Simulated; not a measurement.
# SiH₃+ (singlet): one geometry, many settings at a displaced geometry (v1)

What do other methods and options give for SiH₃+ (singlet) at this geometry, and how long do they take?

The runs use an electronic-structure code, Gaussian basis; the settings change from run to run.

19 further runs of the same task are left out: 5 for a known fault of the program, 8 that didn't finish, 6 set aside as unsound or not needed.

**1. The geometry**

The geometry is a PBE0/def2-TZVP stationary point (not a proven minimum) with its atoms shifted at random (size 0.040 Å).

4 atoms, charge 1, spin multiplicity 1.

Atoms are counted from 1 here; the program's logs count them from 0.

Bond lengths: Si1–H2 1.471 Å, Si1–H3 1.488 Å, Si1–H4 1.517 Å. Angles: H2–Si1–H3 118.2°, H2–Si1–H4 120.8°, H3–Si1–H4 120.9°.

**2. HF/cc-pVDZ**

Input file in.yaml:

```yaml
crystal:
  periodic: [false, false, false]
  atoms:
    - {symbol: Si, position_ang: [0.000303, -0.000239, 0.002880]}
    - {symbol: H, position_ang: [1.471413, -0.002155, -0.008369]}
    - {symbol: H, position_ang: [-0.700859, 1.310551, -0.053792]}
    - {symbol: H, position_ang: [-0.778993, -1.301736, -0.018083]}
basis:
  gaussian: {orbitals: cc-pVDZ}
total_charge: 1
magnetization: {spin_polarized: true, initial_magnetization: 0}
hamiltonian: {xc: hf}
output: {forces: true, orbitals: {seedname: orbitals}}
```

The run is started by

```console
$ dft run in.yaml --threads 1 --pin off --events-out ev --progress --plain --max-ram 2393MiB
```

Standard output:

```text
Functional definition: HF
  name "HF"
  cite "Fock, Z. Phys. 61, 126 (1930) doi:10.1007/BF01340294"
  parent pbe
  exchange = exact_x
  correlation = 0
312 factors; integrals over basis functions are off by at most 1.2e-3 eV
mean field evaluation 1: about -7900.3851 eV, gradient 5.5e0 eV
mean field evaluation 2: about -7900.3846 eV, gradient 5.5e0 eV
mean field evaluation 4: about -7900.7012 eV, gradient 1.2e-1 eV
mean field evaluation 8: about -7900.7011 eV, gradient 1.6e-5 eV
mean field -7900.70112486 eV, -290.3454110511 hartree, gradient 1.6e-5 eV, S^2 0.000000; 0 other end points of the search recorded, 0 dependent functions left out
the calculation of the forces begins
reference -7900.70112486 eV, -290.3454110511 hartree; 8, 8 occupied and 25, 25 virtual orbitals, 312 factors
Total energy: -7900.70112486 eV, -290.3454110511 hartree
Atom 0 at     0.000303    -0.000239     0.002880 Å, force    -0.528314    -0.344828    -0.263536 eV/Å
Atom 1 at     1.471413    -0.002155    -0.008369 Å, force    -0.105230    -0.083568     0.080592 eV/Å
Atom 2 at    -0.700859     1.310551    -0.053792 Å, force     0.127968    -0.425945     0.093950 eV/Å
Atom 3 at    -0.778993    -1.301736    -0.018083 Å, force     0.505576     0.854341     0.088994 eV/Å
Dipole moment:    -0.004914    -0.008134     0.018015 e Å
```

Run time: 0.21 s. Hardware: 1 thread of Arm Neoverse V1, shared host.

From the report: ⟨S²⟩ of the determinant 0.000 (pure singlet: 0.00).

**3. CCSDT(Q)/B on UHF/6-31G**

Edit in.yaml of step 2 so:

```diff
@@ -8,6 +8,7 @@
 basis:
-  gaussian: {orbitals: cc-pVDZ}
+  gaussian: {orbitals: 6-31G, point_charges: [{charge: -0.50, position_ang: [6.394, 0.508, 0.175]}]}
 total_charge: 1
 magnetization: {spin_polarized: true, initial_magnetization: 0}
-hamiltonian: {xc: hf}
-output: {forces: true, orbitals: {seedname: orbitals}}
+correlation: {method: ccsdt_q_b, electrons: outside_noble_gas}
+accuracy: high
+scf: {lower_state_search: off}
```

Same command.

Standard output:

```text
Functional definition: HF
  name "HF"
  cite "Fock, Z. Phys. 61, 126 (1930) doi:10.1007/BF01340294"
  parent pbe
  exchange = exact_x
  correlation = 0
these checks for a lower state are left out or cut short: stability, starts, cluster_reference, orbital_swaps, neighbouring_geometries, increment
411 factors; integrals over basis functions are off by at most 3.7e-9 eV
mean field evaluation 1: about -7900.0000 eV, gradient 4.2e0 eV
mean field evaluation 2: about -7899.9983 eV, gradient 4.2e0 eV
mean field evaluation 4: about -7900.1908 eV, gradient 8.0e-2 eV
mean field evaluation 8: about -7900.1907 eV, gradient 3.6e-6 eV
mean field -7900.19071567 eV, -290.3266538592 hartree, gradient 6.8e-9 eV, S^2 0.000000; 0 other end points of the search recorded, 0 dependent functions left out
5 core orbitals not correlated: weight in the atoms' cores, before any rotation towards them, 1.000 or more for the frozen orbitals, at most 0.000 for the correlated occupied ones
reference -7900.19071567 eV, -290.3266538592 hartree; 3, 3 occupied and 11, 11 virtual orbitals, 411 factors
second order -1.28287069 eV of doubles, -0.00000000 eV of singles
cycle   1  -1.62785092 eV  change   -3.4e-1 eV  update   4.9e-2
cycle   2  -1.81860796 eV  change   -1.9e-1 eV  update   2.0e-2
cycle   3  -1.82811228 eV  change   -9.5e-3 eV  update   4.0e-3
cycle   4  -1.82993225 eV  change   -1.8e-3 eV  update   1.1e-3
cycle   5  -1.82982416 eV  change    1.1e-4 eV  update   3.6e-4
cycle   6  -1.82972390 eV  change    1.0e-4 eV  update   8.3e-5
cycle   7  -1.82975939 eV  change   -3.5e-5 eV  update   1.8e-5
cycle   8  -1.82975713 eV  change    2.3e-6 eV  update   5.1e-6
cycle   9  -1.82975503 eV  change    2.1e-6 eV  update   1.2e-6
cycle  10  -1.82975564 eV  change   -6.1e-7 eV  update   3.5e-7
cycle  11  -1.82975567 eV  change   -3.6e-8 eV  update   1.3e-7
cycle  12  -1.82975567 eV  change    3.0e-9 eV  update   6.0e-8
cycle  13  -1.82975563 eV  change    4.0e-8 eV  update   2.8e-8
cycle  14  -1.82975564 eV  change   -1.4e-8 eV  update   1.5e-8
cycle  15  -1.82975548 eV  change    1.6e-7 eV  update   4.8e-8
cycle  16  -1.82975540 eV  change    7.6e-8 eV  update   1.6e-8
cycle  17  -1.82975540 eV  change    8.5e-9 eV  update   3.6e-9
cycle  18  -1.82975540 eV  change  -1.7e-10 eV  update   1.3e-9
cycle  19  -1.82975540 eV  change  -9.5e-10 eV  update  5.5e-10
cycle  20  -1.82975540 eV  change  -1.9e-11 eV  update  1.4e-10
perturbative correction -0.00073799 eV, -0.0000271207 hartree
Total energy: -7902.02120906 eV, -290.3939232505 hartree
Checks for a lower state left out: stability, starts, cluster_reference, orbital_swaps, neighbouring_geometries, increment
```

Wall time 0.73 s (1 thread of Arm Neoverse V1, shared host).

From the report: ⟨S²⟩ of the determinant 0.000 (pure singlet: 0.00); correlation -1.8305 eV; T1 0.006; largest double amplitude 0.07.

**4. MP2 on RHF/cc-pVDZ**

Input file in.yaml:

```yaml
crystal:
  periodic: [false, false, false]
  atoms:
    - {symbol: Si, position_ang: [0.000303, -0.000239, 0.002880]}
    - {symbol: H, position_ang: [1.471413, -0.002155, -0.008369]}
    - {symbol: H, position_ang: [-0.700859, 1.310551, -0.053792]}
    - {symbol: H, position_ang: [-0.778993, -1.301736, -0.018083]}
basis:
  gaussian: {orbitals: cc-pVDZ}
total_charge: 1
magnetization: {spin_polarized: false}
correlation: {method: mp2, electrons: all}
accuracy: high
output: {forces: true}
```

The command is unchanged.

Standard output:

```text
Functional definition: HF
  name "HF"
  cite "Fock, Z. Phys. 61, 126 (1930) doi:10.1007/BF01340294"
  parent pbe
  exchange = exact_x
  correlation = 0
689 factors; integrals over basis functions are off by at most 3.9e-9 eV
mean field evaluation 1: about -7900.3867 eV, gradient 7.8e0 eV
mean field evaluation 2: about -7900.3826 eV, gradient 7.8e0 eV
mean field evaluation 4: about -7900.7013 eV, gradient 1.8e-1 eV
mean field evaluation 8: about -7900.7011 eV, gradient 3.7e-4 eV
mean field -7900.70114173 eV, -290.3454116711 hartree, gradient 2.6e-8 eV, S^2 0.000000; 0 other end points of the search recorded, 0 dependent functions left out
reference -7900.70114173 eV, -290.3454116711 hartree; 8, 8 occupied and 25, 25 virtual orbitals, 689 factors
second order -2.46482343 eV of doubles, -0.00000000 eV of singles
the calculation of the forces begins
Total energy: -7903.16596516 eV, -290.4359922614 hartree
Atom 0 at     0.000303    -0.000239     0.002880 Å, force    -0.529643    -0.350074    -0.240235 eV/Å
Atom 1 at     1.471413    -0.002155    -0.008369 Å, force     0.003597    -0.075936     0.074040 eV/Å
Atom 2 at    -0.700859     1.310551    -0.053792 Å, force     0.082586    -0.322723     0.084176 eV/Å
Atom 3 at    -0.778993    -1.301736    -0.018083 Å, force     0.443459     0.748733     0.082019 eV/Å
Dipole moment:    -0.005257    -0.008176     0.016267 e Å
```

Run time: 0.6 s. Hardware: 1 thread of Arm Neoverse V1, shared host.

**5. MRCISD+Q(4,7)/cc-pVDZ**

Edit in.yaml of step 4 so:

```diff
@@ -10,5 +10,3 @@
 total_charge: 1
-magnetization: {spin_polarized: false}
-correlation: {method: mp2, electrons: all}
+correlation: {method: fic_mrcisd_q, electrons: outside_noble_gas, active_space: {window: {electrons: 4, orbitals: 7}}}
 accuracy: high
-output: {forces: true}
```

The command is unchanged.

Standard output:

```text
Functional definition: HF
  name "HF"
  cite "Fock, Z. Phys. 61, 126 (1930) doi:10.1007/BF01340294"
  parent pbe
  exchange = exact_x
  correlation = 0
689 factors; integrals over basis functions are off by at most 3.9e-9 eV
mean field evaluation 1: about -7900.3867 eV, gradient 7.8e0 eV
mean field evaluation 2: about -7900.3826 eV, gradient 7.8e0 eV
mean field evaluation 4: about -7900.7013 eV, gradient 1.8e-1 eV
mean field evaluation 8: about -7900.7011 eV, gradient 3.7e-4 eV
mean field -7900.70114173 eV, -290.3454116711 hartree, gradient 2.6e-8 eV, S^2 0.000000; 0 other end points of the search recorded, 0 dependent functions left out
reference -7900.70114173 eV, -290.3454116711 hartree; 8, 8 occupied and 25, 25 virtual orbitals, 689 factors
state -7902.01743428 eV, -290.3937845298 hartree
contracted CI cycle   1: correlation 0.00000000 eV, 0.0000000000 hartree, residual 9.67e0 eV
contracted CI cycle   2: correlation -1.54614911 eV, -0.0568199317 hartree, residual 2.30e0 eV
contracted CI cycle   3: correlation -1.63720375 eV, -0.0601661280 hartree, residual 8.00e-1 eV
contracted CI cycle   4: correlation -1.64840315 eV, -0.0605776986 hartree, residual 3.14e-1 eV
contracted CI cycle   5: correlation -1.65023366 eV, -0.0606449684 hartree, residual 1.29e-1 eV
contracted CI cycle   6: correlation -1.65052455 eV, -0.0606556586 hartree, residual 4.82e-2 eV
contracted CI cycle   7: correlation -1.65056106 eV, -0.0606570003 hartree, residual 1.62e-2 eV
contracted CI cycle   8: correlation -1.65056521 eV, -0.0606571526 hartree, residual 5.79e-3 eV
contracted CI cycle   9: correlation -1.65056581 eV, -0.0606571747 hartree, residual 2.41e-3 eV
contracted CI cycle  10: correlation -1.65056591 eV, -0.0606571784 hartree, residual 9.69e-4 eV
contracted CI cycle  11: correlation -1.65056593 eV, -0.0606571790 hartree, residual 4.01e-4 eV
contracted CI cycle  12: correlation -1.65056593 eV, -0.0606571791 hartree, residual 1.70e-4 eV
contracted CI cycle  13: correlation -1.65056593 eV, -0.0606571791 hartree, residual 7.47e-5 eV
contracted CI cycle  14: correlation -1.65056593 eV, -0.0606571791 hartree, residual 3.38e-5 eV
contracted CI cycle  15: correlation -1.65056593 eV, -0.0606571791 hartree, residual 1.49e-5 eV
state -7902.01743428 eV, -290.3937845298 hartree; corrected -7903.72745952 eV, -290.4566267984 hartree
state -7902.01368522 eV, -290.3936467546 hartree
contracted CI cycle   1: correlation 0.00000000 eV, 0.0000000000 hartree, residual 9.68e0 eV
contracted CI cycle   2: correlation -1.55083552 eV, -0.0569921541 hartree, residual 2.29e0 eV
contracted CI cycle   3: correlation -1.64141750 eV, -0.0603209806 hartree, residual 7.96e-1 eV
contracted CI cycle   4: correlation -1.65255430 eV, -0.0607302505 hartree, residual 3.13e-1 eV
contracted CI cycle   5: correlation -1.65437737 eV, -0.0607972470 hartree, residual 1.29e-1 eV
contracted CI cycle   6: correlation -1.65466697 eV, -0.0608078897 hartree, residual 4.80e-2 eV
contracted CI cycle   7: correlation -1.65470304 eV, -0.0608092153 hartree, residual 1.60e-2 eV
contracted CI cycle   8: correlation -1.65470715 eV, -0.0608093660 hartree, residual 5.75e-3 eV
contracted CI cycle   9: correlation -1.65470775 eV, -0.0608093882 hartree, residual 2.39e-3 eV
contracted CI cycle  10: correlation -1.65470785 eV, -0.0608093919 hartree, residual 9.58e-4 eV
contracted CI cycle  11: correlation -1.65470787 eV, -0.0608093925 hartree, residual 3.92e-4 eV
contracted CI cycle  12: correlation -1.65470787 eV, -0.0608093926 hartree, residual 1.66e-4 eV
contracted CI cycle  13: correlation -1.65470787 eV, -0.0608093926 hartree, residual 7.36e-5 eV
contracted CI cycle  14: correlation -1.65470787 eV, -0.0608093926 hartree, residual 3.35e-5 eV
state -7902.01368522 eV, -290.3936467546 hartree; corrected -7903.72812105 eV, -290.4566511094 hartree
state -7902.01368522 eV, -290.3936467546 hartree; corrected -7903.72812105 eV, -290.4566511094 hartree
WARN: the results are in doubt because another end's mean lies 0.004 eV lower, and its corrected mean 0.001 eV higher
Total energy: -7903.72812105 eV, -290.4566511094 hartree
In doubt: another end's mean lies 0.004 eV lower, and its corrected mean 0.001 eV higher
```

Wall time 7.5 s (1 thread of Arm Neoverse V1, shared host).

From the report: 441 determinants; active occupations 1.97, 1.96, 0.03, 0.02, 0.01, 0.01, 0.01. The program marks this result as in doubt; its last lines say why.

(Continued in part 2 of 2.)
